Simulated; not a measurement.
# B2H2 (singlet): correlated methods under varied settings at scale of all distances = 2.359

Aim: run B2H2 (singlet) at one geometry under a spread of methods and options, and see what each costs and gives.

Computed with an electronic-structure code, Gaussian basis. Level: the settings change from run to run.

12 further runs of the same task are left out: 1 for a mislabelled method, 11 that didn't finish.

## (1) The geometry

The geometry derives from a PBE0/def2-TZVP stationary point (not a proven minimum). All distances are scaled together.

4 atoms, charge 0, spin multiplicity 1.

Atoms are counted from 1 here; the program's logs count them from 0.

No contacts short enough for the rule that draws bonds.

## (2) CASSCF(2,10)/6-31G

in.yaml reads:

```yaml
crystal:
  periodic: [false, false, false]
  atoms:
    - {symbol: B, position_ang: [0.000000, 0.000000, 1.776094]}
    - {symbol: B, position_ang: [0.000000, 0.000000, -2.381559]}
    - {symbol: H, position_ang: [0.000000, 2.415581, 3.247062]}
    - {symbol: H, position_ang: [0.000000, -2.415581, 3.247062]}
basis:
  gaussian: {orbitals: 6-31G}
correlation: {active_space: {window: {electrons: 2, orbitals: 10}}}
output: {forces: true}
```

On the command line:

```bash
$ dft run in.yaml --threads 1 --pin off --events-out ev --progress --plain --max-ram 2393MiB
```

Standard output:

```text
Functional definition: HF
  name "HF"
  cite "Fock, Z. Phys. 61, 126 (1930) doi:10.1007/BF01340294"
  parent pbe
  exchange = exact_x
  correlation = 0
316 factors; integrals over basis functions are off by at most 3.3e-4 eV
mean field evaluation 1: about -1350.9096 eV, gradient 1.8e1 eV
mean field evaluation 2: about -1350.9106 eV, gradient 1.8e1 eV
mean field evaluation 4: about -1354.2994 eV, gradient 9.4e0 eV
mean field evaluation 8: about -1355.6003 eV, gradient 2.3e-1 eV
mean field evaluation 16: about -1355.2255 eV, gradient 2.9e0 eV
mean field evaluation 32: about -1350.5973 eV, gradient 1.1e-1 eV
mean field -1355.59877712 eV, -49.8173362014 hartree, gradient 4.9e-6 eV, S^2 0.000000; 3 other end points of the search recorded, 0 dependent functions left out
reference -1355.59877712 eV, -49.8173362014 hartree; 6, 6 occupied and 16, 16 virtual orbitals, 316 factors
state -1359.62969175 eV, -49.9654695816 hartree
the calculation of the forces begins
WARN: the results are in doubt because the forces break the atoms' symmetry
Total energy: -1359.62969175 eV, -49.9654695816 hartree
Atom 0 at     0.000000     0.000000     1.776094 Å, force    -0.000002    -2.085910     1.155291 eV/Å
Atom 1 at     0.000000     0.000000    -2.381559 Å, force     0.000001    -0.010411     0.051925 eV/Å
Atom 2 at     0.000000     2.415581     3.247062 Å, force    -0.000000     0.053109     0.043628 eV/Å
Atom 3 at     0.000000    -2.415581     3.247062 Å, force     0.000001     2.043212    -1.250845 eV/Å
Dipole moment:    -0.000000     0.738343    -0.506086 e Å
In doubt: the forces break the atoms' symmetry
```

Wall time 4.4 s (1 thread of Intel Xeon Platinum 8488C, shared host).

From the report: 100 determinants; active occupations 1.04, 0.96, 0.00, 0.00, 0.00, 0.00, 0.00, 0.00, 0.00, 0.00. Mind the lines of doubt at the end of the log.

## (3) CCSDT/6-31G

Changes to in.yaml since step 2:

```diff
@@ -9,3 +9,4 @@
   gaussian: {orbitals: 6-31G}
-correlation: {active_space: {window: {electrons: 2, orbitals: 10}}}
-output: {forces: true}
+magnetization: {spin_polarized: true, initial_magnetization: 0}
+hamiltonian: {xc: {name: B3LYP}}
+correlation: {method: ccsdt, electrons: all}
```

Launched as before.

Standard output (excerpt; [...] marks lines left out):

```text
Functional definition: B3LYP
  name "B3LYP"
  cite "Stephens, Devlin, Chabalowski & Frisch, J. Phys. Chem. 98, 11623 (1994) doi:10.1021/j100096a001"
  cite "Becke, Phys. Rev. A 38, 3098 (1988) doi:10.1103/PhysRevA.38.3098"
  cite "Lee, Yang & Parr, Phys. Rev. B 37, 785 (1988) doi:10.1103/PhysRevB.37.785"
  cite "Vosko, Wilk & Nusair, Can. J. Phys. 58, 1200 (1980) doi:10.1139/p80-159"
[...]
483 factors; integrals over basis functions are off by at most 1.1e-7 eV
[...]
mean field -1369.54219675 eV, -50.3297474214 hartree, gradient 1.0e-7 eV, S^2 1.587140; 14 other end points of the search recorded, 0 dependent functions left out
reference -1360.90891947 eV, -50.0124803334 hartree; 6, 6 occupied and 16, 16 virtual orbitals, 483 factors
second order -1.64473184 eV of doubles, -0.40011239 eV of singles
cycle   1  -2.66346726 eV  change   -6.1e-1 eV  update   9.8e-2
[...]
cycle  78  -3.45791970 eV  change   -5.8e-7 eV  update   1.1e-6
Total energy: -1364.36683918 eV, -50.1395565387 hartree
```

Run time: 8 s. Hardware: 1 thread of Intel Xeon Platinum 8488C, shared host.

From the report: ⟨S²⟩ of the determinant 1.587 (pure singlet: 0.00); correlation -3.4579 eV; T1 0.046; largest double amplitude 0.32. The determinant is far from a pure spin state, so its energy mixes those of several spin states (harmless only where they are near-degenerate, as at dissociation). The orbitals are Kohn-Sham ones, so correlation energy and T1 don't compare with those on Hartree-Fock orbitals.

## (4) BCCD on RHF/6-31++G**

Changes to in.yaml since step 3:

```diff
@@ -8,5 +8,4 @@
 basis:
-  gaussian: {orbitals: 6-31G}
-magnetization: {spin_polarized: true, initial_magnetization: 0}
-hamiltonian: {xc: {name: B3LYP}}
-correlation: {method: ccsdt, electrons: all}
+  gaussian: {orbitals: "6-31++G**"}
+magnetization: {spin_polarized: false}
+correlation: {method: bccd, electrons: outside_noble_gas}
```

Launched as before.

Standard output (excerpt; [...] marks lines left out):

```text
Functional definition: HF
  name "HF"
  cite "Fock, Z. Phys. 61, 126 (1930) doi:10.1007/BF01340294"
  parent pbe
[...]
436 factors; integrals over basis functions are off by at most 8.2e-4 eV
[...]
mean field -1356.42650994 eV, -49.8477548213 hartree, gradient 8.0e-6 eV, S^2 0.000000; 9 other end points of the search recorded, 0 dependent functions left out; unrestricted orbitals would lower it
[...]
determinant -1356.42650994 eV, -49.8477548213 hartree, with singles and doubles -1363.41502548 eV, -50.1045780304 hartree
determinant -1355.78030399 eV, -49.8240071909 hartree, with singles and doubles -1362.89328517 eV, -50.0854044276 hartree
determinant -1352.44333851 eV, -49.7013759714 hartree, with no singles and doubles
determinant -1356.42650994 eV, -49.8477548213 hartree, with singles and doubles -1365.06768935 eV, -50.1653123074 hartree
determinant -1355.78030399 eV, -49.8240071909 hartree, with singles and doubles -1365.74012067 eV, -50.1900237028 hartree
unrestricted determinant -1362.01685096 eV, -50.0531960645 hartree, S^2 1.9146
2 core orbitals not correlated: weight in the atoms' cores, before any rotation towards them, 1.000 or more for the frozen orbitals, at most 0.000 for the correlated occupied ones
reference -1356.42650994 eV, -49.8477548213 hartree; 4, 4 occupied and 44, 44 virtual orbitals, 436 factors
second order -5.05636603 eV of doubles, -0.00000000 eV of singles
cycle   1  -5.13745808 eV  change    -1.5e0 eV  update   2.3e-1
[...]
cycle  93  -9.50586601 eV  change    1.4e-6 eV  update   1.8e-6
WARN: the results are in doubt because among natural orbitals full CI differs from the method by +0.931 eV
Total energy: -1365.93237595 eV, -50.1970889538 hartree
In doubt: among natural orbitals full CI differs from the method by +0.931 eV
```

Wall time 4.5 s (1 thread of Intel Xeon Platinum 8488C, shared host).

From the report: correlation -9.5059 eV; largest double amplitude 0.96. Mind the lines of doubt at the end of the log.

## (5) BCCD(T) on UHF/cc-pVDZ

Changes to in.yaml since step 4:

```diff
@@ -8,4 +8,4 @@
 basis:
-  gaussian: {orbitals: "6-31++G**"}
-magnetization: {spin_polarized: false}
-correlation: {method: bccd, electrons: outside_noble_gas}
+  gaussian: {orbitals: cc-pVDZ}
+magnetization: {spin_polarized: true, initial_magnetization: 0}
+correlation: {method: bccd_t, electrons: all}
```

Same command.

Standard output (excerpt; [...] marks lines left out):

```text
Functional definition: HF
  name "HF"
  cite "Fock, Z. Phys. 61, 126 (1930) doi:10.1007/BF01340294"
  parent pbe
[...]
350 factors; integrals over basis functions are off by at most 5.7e-4 eV
[...]
mean field -1362.24380239 eV, -50.0615363757 hartree, gradient 7.6e-9 eV, S^2 1.924919; 50 other end points of the search recorded, 0 dependent functions left out
determinant -1362.24380239 eV, -50.0615363757 hartree, with singles and doubles -1365.61533815 eV, -50.1854380297 hartree
determinant -1362.22008695 eV, -50.0606648495 hartree, with singles and doubles -1365.58351566 eV, -50.1842685746 hartree
determinant -1362.21024195 eV, -50.0603030522 hartree, with singles and doubles -1365.57381012 eV, -50.1839119028 hartree
determinant -1362.20895155 eV, -50.0602556309 hartree, with singles and doubles -1365.53609541 eV, -50.1825259126 hartree
[...]
determinant -1362.12345818 eV, -50.0571138076 hartree, with singles and doubles -1365.39041788 eV, -50.1771723621 hartree
determinant -1362.10872788 eV, -50.0565724792 hartree, with singles and doubles -1365.38595109 eV, -50.1770082106 hartree
determinant -1362.09089301 eV, -50.0559170598 hartree, with singles and doubles -1365.36482861 eV, -50.1762319739 hartree
determinant -1362.08082299 eV, -50.0555469933 hartree, with singles and doubles -1365.35493782 eV, -50.1758684939 hartree
determinant -1362.05854635 eV, -50.0547283421 hartree, with singles and doubles -1365.42071347 eV, -50.1782857046 hartree
reference -1362.24380239 eV, -50.0615363757 hartree; 6, 6 occupied and 32, 32 virtual orbitals, 350 factors
second order -2.10875503 eV of doubles, -0.00000000 eV of singles
cycle   1  -3.45881554 eV  change   -1.9e-2 eV  update   2.5e-2
[...]
cycle  22  -3.43401054 eV  change   -1.4e-6 eV  update   2.8e-6
perturbative correction -0.09939930 eV, -0.0036528569 hartree
Total energy: -1365.77721222 eV, -50.1913867922 hartree
```

It took 28 s on 1 thread of Intel Xeon Platinum 8488C, shared host.

From the report: ⟨S²⟩ of the determinant 1.925 (pure singlet: 0.00); correlation -3.5334 eV; largest double amplitude 0.16. The determinant is far from a pure spin state, so its energy mixes those of several spin states (harmless only where they are near-degenerate, as at dissociation).

## (6) CCSD on RHF/cc-pVTZ

Changes to in.yaml since step 5:

```diff
@@ -8,4 +8,6 @@
 basis:
-  gaussian: {orbitals: cc-pVDZ}
-magnetization: {spin_polarized: true, initial_magnetization: 0}
-correlation: {method: bccd_t, electrons: all}
+  gaussian: {orbitals: cc-pVTZ}
+magnetization: {spin_polarized: false}
+hamiltonian: {pseudopotentials: {relativity: none}}
+correlation: {method: ccsd, electrons: outside_noble_gas}
+accuracy: high
```

Same command.

Standard output (excerpt; [...] marks lines left out):

```text
Functional definition: HF
  name "HF"
  cite "Fock, Z. Phys. 61, 126 (1930) doi:10.1007/BF01340294"
  parent pbe
[...]
1180 factors; integrals over basis functions are off by at most 1.5e-8 eV
[...]
mean field -1356.66667144 eV, -49.8565805939 hartree, gradient 4.2e-8 eV, S^2 0.000000; 9 other end points of the search recorded, 0 dependent functions left out; unrestricted orbitals would lower it
[...]
determinant -1356.66667144 eV, -49.8565805939 hartree, with singles and doubles -1364.17651867 eV, -50.1325623890 hartree
determinant -1355.91062453 eV, -49.8287963822 hartree, with singles and doubles -1363.59812783 eV, -50.1113069178 hartree
determinant -1352.61126930 eV, -49.7075473138 hartree, with no singles and doubles
[...]
unrestricted determinant -1362.38453205 eV, -50.0667080956 hartree, S^2 1.9332
2 core orbitals not correlated: weight in the atoms' cores, before any rotation towards them, 1.000 or more for the frozen orbitals, at most 0.000 for the correlated occupied ones
reference -1356.66667144 eV, -49.8565805939 hartree; 4, 4 occupied and 82, 82 virtual orbitals, 1180 factors
second order -5.79413442 eV of doubles, -0.00000000 eV of singles
cycle   1  -5.61877906 eV  change    -1.4e0 eV  update   2.2e-1
[...]
cycle  51  -8.99000449 eV  change   4.2e-10 eV  update  6.6e-11
WARN: the results are in doubt because among natural orbitals full CI differs from the method by +0.223 eV
Total energy: -1365.65667593 eV, -50.1869571651 hartree
In doubt: among natural orbitals full CI differs from the method by +0.223 eV
```

Wall time 17 s (1 thread of Intel Xeon Platinum 8488C, shared host); peak memory 0.41 GiB.

From the report: correlation -8.9900 eV; T1 0.193; largest double amplitude 0.97. The program marks this result as in doubt; its last lines say why.

## (7) CASSCF(6,3)/cc-pVDZ

Changes to in.yaml since step 6:

```diff
@@ -8,6 +8,4 @@
 basis:
-  gaussian: {orbitals: cc-pVTZ}
-magnetization: {spin_polarized: false}
+  gaussian: {orbitals: cc-pVDZ}
 hamiltonian: {pseudopotentials: {relativity: none}}
-correlation: {method: ccsd, electrons: outside_noble_gas}
-accuracy: high
+correlation: {active_space: {window: {electrons: 6, orbitals: 3}}}
```

Same command.

Standard output:

```text
Functional definition: HF
  name "HF"
  cite "Fock, Z. Phys. 61, 126 (1930) doi:10.1007/BF01340294"
  parent pbe
  exchange = exact_x
  correlation = 0
350 factors; integrals over basis functions are off by at most 5.7e-4 eV
mean field evaluation 1: about -1352.1505 eV, gradient 1.7e1 eV
mean field evaluation 2: about -1352.1511 eV, gradient 1.7e1 eV
mean field evaluation 4: about -1355.3239 eV, gradient 8.6e0 eV
mean field evaluation 8: about -1356.3710 eV, gradient 6.4e-1 eV
mean field evaluation 16: about -1352.0195 eV, gradient 4.5e0 eV
mean field evaluation 32: about -1354.1412 eV, gradient 1.3e1 eV
mean field evaluation 64: about -1351.9415 eV, gradient 1.9e-1 eV
mean field -1356.37459164 eV, -49.8458468591 hartree, gradient 1.7e-6 eV, S^2 0.000000; 8 other end points of the search recorded, 0 dependent functions left out
reference -1356.37459164 eV, -49.8458468591 hartree; 6, 6 occupied and 32, 32 virtual orbitals, 350 factors
state -1356.37459164 eV, -49.8458468591 hartree
Total energy: -1356.37459164 eV, -49.8458468591 hartree
```

It took 0.72 s on 1 thread of Intel Xeon Platinum 8488C, shared host.

From the report: 1 determinant; active occupations 2.00, 2.00, 2.00. With so small a space the active step adds no correlation: the energy is the mean field's.

## (8) CISDT/6-31G

Changes to in.yaml since step 7:

```diff
@@ -8,4 +8,4 @@
 basis:
-  gaussian: {orbitals: cc-pVDZ}
-hamiltonian: {pseudopotentials: {relativity: none}}
-correlation: {active_space: {window: {electrons: 6, orbitals: 3}}}
+  gaussian: {orbitals: 6-31G}
+correlation: {active_space: {ras: {orbitals: [4, 0, 16], electrons: 8, max_holes: 3, max_particles: 3}, fixed_orbitals: true}}
+output: {forces: true}
```

The command is unchanged.

Standard output (excerpt; [...] marks lines left out):

```text
Functional definition: HF
  name "HF"
  cite "Fock, Z. Phys. 61, 126 (1930) doi:10.1007/BF01340294"
  parent pbe
[...]
316 factors; integrals over basis functions are off by at most 3.3e-4 eV
[...]
mean field -1355.59877712 eV, -49.8173362014 hartree, gradient 4.9e-6 eV, S^2 0.000000; 3 other end points of the search recorded, 0 dependent functions left out
reference -1355.59877712 eV, -49.8173362014 hartree; 6, 6 occupied and 16, 16 virtual orbitals, 316 factors
state -1362.25987411 eV, -50.0621270006 hartree
[...]
Total energy: -1362.25987411 eV, -50.0621270006 hartree
Atom 0 at     0.000000     0.000000     1.776094 Å, force    -0.000000    -0.000000     0.841383 eV/Å
Atom 1 at     0.000000     0.000000    -2.381559 Å, force    -0.000000    -0.000000     0.267555 eV/Å
Atom 2 at     0.000000     2.415581     3.247062 Å, force     0.000000    -0.862319    -0.554469 eV/Å
Atom 3 at     0.000000    -2.415581     3.247062 Å, force    -0.000000     0.862319    -0.554469 eV/Å
Dipole moment:     0.000000    -0.000000    -0.707233 e Å
```

Wall time 1.2 s (1 thread of Intel Xeon Platinum 8488C, shared host).

From the report: 28,313 determinants.

## (9) CASCI(2,7)/6-31G

Changes to in.yaml since step 8:

```diff
@@ -9,3 +9,2 @@
   gaussian: {orbitals: 6-31G}
-correlation: {active_space: {ras: {orbitals: [4, 0, 16], electrons: 8, max_holes: 3, max_particles: 3}, fixed_orbitals: true}}
-output: {forces: true}
+correlation: {active_space: {window: {electrons: 2, orbitals: 7}, fixed_orbitals: true, states: [{multiplicity: 1, weights: [1, 0.5, 1]}]}}
```

The command is unchanged.

Standard output:

```text
Functional definition: HF
  name "HF"
  cite "Fock, Z. Phys. 61, 126 (1930) doi:10.1007/BF01340294"
  parent pbe
  exchange = exact_x
  correlation = 0
483 factors; integrals over basis functions are off by at most 1.1e-7 eV
mean field evaluation 1: about -1350.9096 eV, gradient 1.8e1 eV
mean field evaluation 2: about -1350.9106 eV, gradient 1.8e1 eV
mean field evaluation 4: about -1354.2995 eV, gradient 9.4e0 eV
mean field evaluation 8: about -1355.6003 eV, gradient 2.3e-1 eV
mean field evaluation 16: about -1355.2256 eV, gradient 2.9e0 eV
mean field evaluation 32: about -1350.5975 eV, gradient 1.1e-1 eV
mean field -1355.59874346 eV, -49.8173349644 hartree, gradient 4.9e-6 eV, S^2 0.000000; 3 other end points of the search recorded, 0 dependent functions left out
reference -1355.59874346 eV, -49.8173349644 hartree; 6, 6 occupied and 16, 16 virtual orbitals, 483 factors
state -1358.17741204 eV, -49.9120992867 hartree
state -1357.97363407 eV, -49.9046105845 hartree
state -1357.96383541 eV, -49.9042504905 hartree
Total energy: -1358.05122580 eV, -49.9074620278 hartree
```

It took 0.15 s on 1 thread of Intel Xeon Platinum 8488C, shared host.

From the report: 17 determinants; active occupations (of the averaged states) 1.01, 0.40, 0.39, 0.20, 0.00, 0.00, 0.00.

## (10) MP2 on UHF/cc-pVDZ

Changes to in.yaml since step 9:

```diff
@@ -8,3 +8,6 @@
 basis:
-  gaussian: {orbitals: 6-31G}
-correlation: {active_space: {window: {electrons: 2, orbitals: 7}, fixed_orbitals: true, states: [{multiplicity: 1, weights: [1, 0.5, 1]}]}}
+  gaussian: {orbitals: cc-pVDZ}
+magnetization: {spin_polarized: true, initial_magnetization: 0}
+correlation: {method: mp2, electrons: outside_noble_gas}
+scf: {lower_state_search: off}
+output: {forces: true}
```

The command is unchanged.

Standard output (excerpt; [...] marks lines left out):

```text
Functional definition: HF
  name "HF"
  cite "Fock, Z. Phys. 61, 126 (1930) doi:10.1007/BF01340294"
  parent pbe
[...]
350 factors; integrals over basis functions are off by at most 5.7e-4 eV
[...]
mean field -1362.24380239 eV, -50.0615363757 hartree, gradient 7.6e-9 eV, S^2 1.924919; 3 other end points of the search recorded, 0 dependent functions left out
2 core orbitals not correlated: weight in the atoms' cores, before any rotation towards them, 1.000 or more for the frozen orbitals, at most 0.000 for the correlated occupied ones
reference -1362.24380239 eV, -50.0615363757 hartree; 4, 4 occupied and 32, 32 virtual orbitals, 350 factors
second order -2.05182275 eV of doubles, -0.00000000 eV of singles
[...]
Total energy: -1364.29562514 eV, -50.1369394711 hartree
Atom 0 at     0.000000     0.000000     1.776094 Å, force     0.000000    -0.000000     0.174701 eV/Å
Atom 1 at     0.000000     0.000000    -2.381559 Å, force     0.000000     0.000000     0.043793 eV/Å
Atom 2 at     0.000000     2.415581     3.247062 Å, force    -0.000000    -0.109867    -0.109247 eV/Å
Atom 3 at     0.000000    -2.415581     3.247062 Å, force    -0.000000     0.109867    -0.109247 eV/Å
Dipole moment:     0.000000    -0.000000    -0.113600 e Å
Checks for a lower state left out: starts, cluster_reference, orbital_swaps, neighbouring_geometries, increment
```

Wall time 0.48 s (1 thread of Intel Xeon Platinum 8488C, shared host).

From the report: ⟨S²⟩ of the determinant 1.925 (pure singlet: 0.00). The determinant is far from a pure spin state, so its energy mixes those of several spin states (harmless only where they are near-degenerate, as at dissociation).

## (11) The runs in one table

Where basis and cores are those of an earlier FCI/6-31G run (-1364.3275 eV), and the state is the same kind, the miss against it is given. † marks a result that the program doubts.

```tsv
level	correlated	functions	energy (eV)	from FCI (meV)	time
CASSCF(2,10)/6-31G †		22	-1359.6297	4697.8	4.4 s
CCSDT/6-31G (on B3LYP orbitals)	all	22	-1364.3668		8 s
BCCD on RHF/6-31++G** †	outside noble gas	50	-1365.9324		4.5 s
BCCD(T) on UHF/cc-pVDZ	all	38	-1365.7772		28 s
CCSD on RHF/cc-pVTZ †	outside noble gas	88	-1365.6567		17 s
CASSCF(6,3)/cc-pVDZ		38	-1356.3746		0.72 s
CISDT/6-31G	outside noble gas	22	-1362.2599	2067.6	1.2 s
CASCI(2,7)/6-31G (mean of several states)		22	-1358.0512		0.15 s
MP2 on UHF/cc-pVDZ	outside noble gas	38	-1364.2956		0.48 s
```

## (12) Summary of results

| quantity | value |
| --- | --- |
| runs | 9 |
| quickest | CASCI(2,7)/6-31G (mean of several states), 0.15 s |
| slowest | BCCD(T) on UHF/cc-pVDZ, 28 s |

Total energies in different bases, with other cores or another treatment of relativity can't be set against each other. BCCD(T) on UHF/cc-pVDZ took 184 times as long as CASCI(2,7)/6-31G (mean of several states); the jobs differ in more than the method. Hartree-Fock, CASSCF and CASCI lack dynamic correlation by design.
